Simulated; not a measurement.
## Computed properties of Mg₂Si

Mg2Si:
```xyz
3
Lattice="0.0000 3.1698 3.1698 3.1698 0.0000 3.1698 3.1698 3.1698 0.0000" Properties=species:S:1:pos:R:3 pbc="T T T"
Mg     1.5849     1.5849     1.5849
Mg     4.7547     4.7547     4.7547
Si     0.0000     0.0000     0.0000
```

Space group Fm-3m (No. 225), fluorite or antifluorite type; conventional cell a = b = c = 6.340 Å, α = β = γ = 90.00°.

Method: the unnamed program at the r²SCAN level (PAW). Structure relaxed to zero pressure with the same functional. Other levels are named where they apply.

**Cell and energy**

Volume per atom: 21.23 Å³
Density: 2.00 g/cm³
Formation energy from the elements (no fitted shifts): -0.20 eV/atom

**Electronic structure**

* **Band gap**: 0.45 eV (indirect)
* **Valence-band maximum**: at Γ
* **Conduction-band minimum**: at X (3 equivalent valleys)
* **Smallest direct gap on the standard path**: 2.48 eV

Measured values beside these (the calculation is for a static lattice, so differences also hold thermal and zero-point effects unless the basis says static lattice):

| quantity | measured | r²SCAN | basis and source |
|---|---|---|---|
| gap (eV) | 0.77 | 0.45 | indirect, Γ–X; temperature not stated; as given in Byungki Ryu, Sungjin Park, Eun-Ae Choi et al., Journal of the Korean Physical Society (2019), arXiv:1905.06140 |
| ΔH_f (eV/atom) | -0.27 | -0.20 | room temperature; 298 K; as given in Amanda Wang, Ryan Kingsbury, Matthew McDermott et al., Scientific Reports (2021), doi:10.1038/s41598-021-94550-5 |

The r²SCAN relaxation kept the symmetry of its start. The references are the lowest solids computed at this level, not always the standard phases.

Potentials: the earlier of the program's two PAW sets. The files were generated under PBE; for other functionals the program regenerates the frozen cores, and for LDA and PBEsol the local potential too.
